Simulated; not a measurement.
**AlC (quartet): correlated methods under varied settings at distance Al1–C2 = 1.593 Å**

Aim: run AlC (quartet) at one geometry under a spread of methods and options, and see what each costs and gives.

Method: the settings change from run to run; program: unnamed code, Gaussian basis.

23 further runs of the same task are left out: 16 that didn't finish, 7 set aside as unsound or not needed.

## (1) The geometry

The geometry derives from a PBE0/def2-TZVP stationary point (not a proven minimum). One bond is set to the value named and the two fragments are kept rigid.

2 atoms, charge 0, spin multiplicity 4.

Atoms are counted from 1 here; the program's logs count them from 0.

Bond lengths: Al1–C2 1.593 Å.

## (2) CCSD/6-31G*

Input file in.yaml:

```yaml
crystal:
  periodic: [false, false, false]
  atoms:
    - {symbol: Al, position_ang: [0.000000, 0.000000, 0.000000]}
    - {symbol: C, position_ang: [0.000000, 0.000000, 1.593000]}
basis:
  gaussian: {orbitals: "6-31G*"}
magnetization: {spin_polarized: false, initial_magnetization: 3}
hamiltonian: {xc: {name: PBE}}
correlation: {method: ccsd, electrons: outside_noble_gas}
scf: {omitted_lower_state_checks: [cluster_reference]}
```

Launch:

```
$ dft run in.yaml --threads 1 --pin off --events-out ev --progress --plain --max-ram 2393MiB
```

The program printed, shortened:

```text
Functional definition: PBE
  name "PBE"
  cite "Perdew, Burke & Ernzerhof, Phys. Rev. Lett. 77, 3865 (1996) doi:10.1103/PhysRevLett.77.3865"
  parent pbe
[...]
307 factors; integrals over basis functions are off by at most 8.6e-4 eV
[...]
mean field -7620.87226258 eV, -280.0618900370 hartree, gradient 1.8e-6 eV, S^2 3.750000; 5 other end points of the search recorded, 0 dependent functions left out
6 core orbitals not correlated: weight in the atoms' cores, before any rotation towards them, 1.000 or more for the frozen orbitals, at most 0.000 for the correlated occupied ones
reference -7606.60240621 eV, -279.5374824879 hartree; 5, 2 occupied and 23, 26 virtual orbitals, 307 factors
second order -3.47589430 eV of doubles, -0.24125936 eV of singles
cycle   1  -4.04750166 eV  change   -3.2e-1 eV  update   6.8e-2
[...]
cycle  12  -4.30280964 eV  change   -3.3e-6 eV  update   3.6e-6
Total energy: -7610.90521585 eV, -279.6956078256 hartree
Checks for a lower state left out: cluster_reference
```

Wall time 3.3 s (1 thread of Arm Neoverse N1, shared host).

From the report: correlation -4.3028 eV; T1 0.045; largest double amplitude 0.09. The orbitals are Kohn-Sham ones, so correlation energy and T1 don't compare with those on Hartree-Fock orbitals.

## (3) BCCD(T) on ROHF/6-31G*

Input file in.yaml:

```yaml
crystal:
  periodic: [false, false, false]
  atoms:
    - {symbol: Al, position_ang: [0.000000, 0.000000, 0.000000]}
    - {symbol: C, position_ang: [0.000000, 0.000000, 1.593000]}
basis:
  gaussian: {orbitals: "6-31G*"}
magnetization: {spin_polarized: false, initial_magnetization: 3}
correlation: {method: bccd_t, electrons: outside_noble_gas, diis_vectors: 1}
accuracy: high
```

Launched as before.

The program printed, shortened:

```text
Functional definition: HF
  name "HF"
  cite "Fock, Z. Phys. 61, 126 (1930) doi:10.1007/BF01340294"
  parent pbe
[...]
596 factors; integrals over basis functions are off by at most 3.1e-9 eV
[...]
mean field -7607.35978102 eV, -279.5653154987 hartree, gradient 2.5e-8 eV, S^2 3.750000; 6 other end points of the search recorded, 0 dependent functions left out
[...]
determinant -7607.35978102 eV, -279.5653154987 hartree, with singles and doubles -7611.06272675 eV, -279.7013962444 hartree
determinant -7605.79886146 eV, -279.5079527630 hartree, with singles and doubles -7609.65360650 eV, -279.6496120305 hartree
6 core orbitals not correlated: weight in the atoms' cores, before any rotation towards them, 1.000 or more for the frozen orbitals, at most 0.000 for the correlated occupied ones
reference -7607.35978102 eV, -279.5653154987 hartree; 5, 2 occupied and 23, 26 virtual orbitals, 596 factors
second order -2.79741332 eV of doubles, -0.03459078 eV of singles
cycle   1  -3.70848742 eV  change   -5.5e-3 eV  update   2.3e-2
[...]
cycle  39  -3.68778653 eV  change  -3.4e-11 eV  update  2.8e-10
perturbative correction -0.13459493 eV, -0.0049462726 hartree
Total energy: -7611.18216248 eV, -279.7057854266 hartree
```

It took 3.6 s on 1 thread of Arm Neoverse N1, shared host.

From the report: correlation -3.8224 eV; largest double amplitude 0.09.

## (4) BCCD(T) on ROHF/def2-mTZVP

Input file in.yaml:

```yaml
crystal:
  periodic: [false, false, false]
  atoms:
    - {symbol: Al, position_ang: [0.000000, 0.000000, 0.000000]}
    - {symbol: C, position_ang: [0.000000, 0.000000, 1.593000]}
basis:
  gaussian: {orbitals: def2-mTZVP}
magnetization: {spin_polarized: false, initial_magnetization: 3}
correlation: {method: bccd_t, electrons: valence}
```

Same command.

The program printed, shortened:

```text
Functional definition: HF
  name "HF"
  cite "Fock, Z. Phys. 61, 126 (1930) doi:10.1007/BF01340294"
  parent pbe
[...]
367 factors; integrals over basis functions are off by at most 8.5e-4 eV
[...]
mean field -7608.06343884 eV, -279.5911744466 hartree, gradient 3.1e-6 eV, S^2 3.750000; 6 other end points of the search recorded, 0 dependent functions left out
[...]
determinant -7608.06343884 eV, -279.5911744466 hartree, with singles and doubles -7611.78070034 eV, -279.7277812871 hartree
determinant -7606.52799723 eV, -279.5347480083 hartree, with singles and doubles -7610.38447555 eV, -279.6764709724 hartree
6 core orbitals not correlated: weight in the atoms' cores, before any rotation towards them, 1.000 or more for the frozen orbitals, at most 0.000 for the correlated occupied ones
reference -7608.06343884 eV, -279.5911744466 hartree; 5, 2 occupied and 30, 33 virtual orbitals, 367 factors
second order -2.81233500 eV of doubles, -0.03825106 eV of singles
cycle   1  -3.72441852 eV  change   -7.2e-3 eV  update   2.6e-2
[...]
cycle  11  -3.70098293 eV  change   -3.0e-6 eV  update   4.5e-6
perturbative correction -0.13914053 eV, -0.0051133200 hartree
Total energy: -7611.90356229 eV, -279.7322963806 hartree
```

Run time: 3.2 s. Hardware: 1 thread of Arm Neoverse N1, shared host.

From the report: correlation -3.8401 eV; largest double amplitude 0.09.

## (5) HF/def2-mTZVP

Input file in.yaml:

```yaml
crystal:
  periodic: [false, false, false]
  atoms:
    - {symbol: Al, position_ang: [0.000000, 0.000000, 0.000000]}
    - {symbol: C, position_ang: [0.000000, 0.000000, 1.593000]}
basis:
  gaussian: {orbitals: def2-mTZVP}
magnetization: {spin_polarized: true, initial_magnetization: 3}
hamiltonian: {xc: hf}
scf: {lower_state_search: off}
output: {orbitals: {seedname: orbitals}}
```

Same command.

The program printed:

```text
Functional definition: HF
  name "HF"
  cite "Fock, Z. Phys. 61, 126 (1930) doi:10.1007/BF01340294"
  parent pbe
  exchange = exact_x
  correlation = 0
these checks for a lower state are left out or cut short: stability, starts, cluster_reference, orbital_swaps, neighbouring_geometries, increment
367 factors; integrals over basis functions are off by at most 8.5e-4 eV
mean field evaluation 1: about -7606.4118 eV, gradient 1.2e1 eV
mean field evaluation 2: about -7606.4745 eV, gradient 1.2e1 eV
mean field evaluation 4: about -7607.7674 eV, gradient 2.1e0 eV
mean field evaluation 8: about -7608.1139 eV, gradient 4.9e-1 eV
mean field evaluation 16: about -7608.1253 eV, gradient 1.8e-6 eV
mean field -7608.12530112 eV, -279.5934478438 hartree, gradient 1.8e-6 eV, S^2 3.758450; 0 other end points of the search recorded, 0 dependent functions left out
reference -7608.12530112 eV, -279.5934478438 hartree; 11, 8 occupied and 30, 33 virtual orbitals, 367 factors
Total energy: -7608.12530112 eV, -279.5934478438 hartree
Checks for a lower state left out: stability, starts, cluster_reference, orbital_swaps, neighbouring_geometries, increment
```

Run time: 0.39 s. Hardware: 1 thread of Arm Neoverse N1, shared host.

From the report: ⟨S²⟩ of the determinant 3.758 (pure quartet: 3.75).

## (6) CASSCF(5,4)/cc-pVDZ

Input file in.yaml:

```yaml
crystal:
  periodic: [false, false, false]
  atoms:
    - {symbol: Al, position_ang: [0.000000, 0.000000, 0.000000]}
    - {symbol: C, position_ang: [0.000000, 0.000000, 1.593000]}
basis:
  gaussian: {orbitals: cc-pVDZ}
magnetization: {spin_polarized: false, initial_magnetization: 3}
correlation: {active_space: {window: {electrons: 5, orbitals: 4}}}
output: {forces: true}
```

The command is unchanged.

The program printed, shortened:

```text
Functional definition: HF
  name "HF"
  cite "Fock, Z. Phys. 61, 126 (1930) doi:10.1007/BF01340294"
  parent pbe
[...]
315 factors; integrals over basis functions are off by at most 7.9e-4 eV
[...]
mean field -7607.74975132 eV, -279.5796466430 hartree, gradient 7.6e-6 eV, S^2 3.750000; 6 other end points of the search recorded, 0 dependent functions left out
reference -7607.74975132 eV, -279.5796466430 hartree; 11, 8 occupied and 21, 24 virtual orbitals, 315 factors
state -7607.74975132 eV, -279.5796466430 hartree
[...]
Total energy: -7607.74975132 eV, -279.5796466430 hartree
Atom 0 at     0.000000     0.000000     0.000000 Å, force     0.000000    -0.000000   -12.594569 eV/Å
Atom 1 at     0.000000     0.000000     1.593000 Å, force    -0.000000     0.000000    12.594569 eV/Å
Dipole moment:    -0.000000     0.000000     0.235303 e Å
```

Run time: 1.1 s. Hardware: 1 thread of Arm Neoverse N1, shared host.

From the report: 4 determinants; active occupations 2.00, 1.00, 1.00, 1.00. With so small a space the active step adds no correlation: the energy is the mean field's.

## (7) CCSDT on ROHF/6-31G*

Input file in.yaml:

```yaml
crystal:
  periodic: [false, false, false]
  atoms:
    - {symbol: Al, position_ang: [0.000000, 0.000000, 0.000000]}
    - {symbol: C, position_ang: [0.000000, 0.000000, 1.593000]}
basis:
  gaussian: {orbitals: "6-31G*"}
magnetization: {spin_polarized: false, initial_magnetization: 3}
correlation: {method: ccsdt, electrons: outside_noble_gas}
scf: {omitted_lower_state_checks: [cluster_reference]}
```

Same command.

The program printed, shortened:

```text
Functional definition: HF
  name "HF"
  cite "Fock, Z. Phys. 61, 126 (1930) doi:10.1007/BF01340294"
  parent pbe
[...]
546 factors; integrals over basis functions are off by at most 1.4e-7 eV
[...]
mean field -7607.35978099 eV, -279.5653154976 hartree, gradient 2.4e-6 eV, S^2 3.750000; 6 other end points of the search recorded, 0 dependent functions left out
6 core orbitals not correlated: weight in the atoms' cores, before any rotation towards them, 1.000 or more for the frozen orbitals, at most 0.000 for the correlated occupied ones
reference -7607.35978099 eV, -279.5653154976 hartree; 5, 2 occupied and 23, 26 virtual orbitals, 546 factors
second order -2.79741319 eV of doubles, -0.03459078 eV of singles
cycle   1  -3.35462343 eV  change   -5.2e-1 eV  update   8.5e-2
[...]
cycle  17  -3.85431561 eV  change   -7.7e-7 eV  update   7.4e-7
Total energy: -7611.21409659 eV, -279.7069589836 hartree
Checks for a lower state left out: cluster_reference
```

It took 3.2 s on 1 thread of Arm Neoverse N1, shared host.

From the report: correlation -3.8543 eV; T1 0.064; largest double amplitude 0.10.

## (8) The runs in one table

Where basis and cores are those of an earlier FCI/cc-pVDZ run (-7611.6617 eV), and the state is the same kind, the miss against it is given.

| level | correlated | functions | energy (eV) | from FCI (meV) | time |
| --- | --- | --- | --- | --- | --- |
| CCSD/6-31G* (on PBE orbitals) | outside noble gas | 34 | -7610.9052 |  | 3.3 s |
| BCCD(T) on ROHF/6-31G* | outside noble gas | 34 | -7611.1822 |  | 3.6 s |
| BCCD(T) on ROHF/def2-mTZVP | valence | 41 | -7611.9036 |  | 3.2 s |
| HF/def2-mTZVP |  | 41 | -7608.1253 |  | 0.39 s |
| CASSCF(5,4)/cc-pVDZ |  | 32 | -7607.7498 | 3911.9 | 1.1 s |
| CCSDT on ROHF/6-31G* | outside noble gas | 34 | -7611.2141 |  | 3.2 s |

## (9) Summary of results

```
quantity                          value
    runs                              6
quickest          HF/def2-mTZVP, 0.39 s
 slowest  BCCD(T) on ROHF/6-31G*, 3.6 s
```

Total energies in different bases, with other cores or another treatment of relativity can't be set against each other. BCCD(T) on ROHF/6-31G* took 9 times as long as HF/def2-mTZVP; the jobs differ in more than the method. Hartree-Fock, CASSCF and CASCI lack dynamic correlation by design.
